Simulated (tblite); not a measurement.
## Reproducing measurements on nitrosyl chloride

**Measured values to compare with.**

From CRC Handbook of Chemistry and Physics, for the gas at 298.15 K: standard entropy 261.7 J/(mol K).

How close the calculation comes is told at the end.

Species: nitrosyl chloride, ClNO.
Atom-mapped SMILES: `[O:1]=[N:2][Cl:3]`

Structure used (GFN2-xTB), in Å, numbered top down from 1:
```xyz
3
ClNO angstrom
O     -1.123   -0.300   -0.002
N     -0.264    0.484   -0.012
Cl     1.398   -0.187    0.002
```

GFN2-xTB wavenumbers (cm⁻¹, harmonic, unscaled, at the method's own geometry): 441, 651, 1712. Point group Cs, symmetry number 1. Entropy at 298.15 K and 1 bar in J/(mol K): translation 160.9, rotation 92.1, vibration 5.0.

**Comparison with experiment**

**Standard entropy at 298.15 K.** Measured: 261.7 J/(mol K) (298.15 K; CRC Handbook of Chemistry and Physics).

```json
{"level": "GFN2-xTB, rigid rotor and harmonic oscillator", "computed (J/(mol K))": "258.0", "computed − measured (J/(mol K))": "-3.7", "% (from the printed values)": "-1"}
```

Ideal gas at 1 bar, most abundant isotopes; table values of this kind come from calorimetry or from spectroscopic constants.

No measured geometry was used, and the causes of the misses weren't examined.
